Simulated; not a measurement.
With DFT-PBEsol with PAW potentials, Ta in the bcc (W type) structure (Im-3m) relaxes to a = 3.281 Å.

Electronic character: metallic (no gap).

Measured, for comparison: a (Å) 3.299 [static lattice; 0 K; as given in Daniel Mejia-Rodriguez, S. B. Trickey, Physical review. B. (2018), arXiv:1807.09216] against 3.281. The calculation is for a static lattice.

Symmetry was held in the PBEsol relaxation. No spin polarisation was allowed. Scalar-relativistic: spin–orbit coupling is off unless named, which matters more the heavier the elements.

Potentials: the later of the program's two PAW sets.
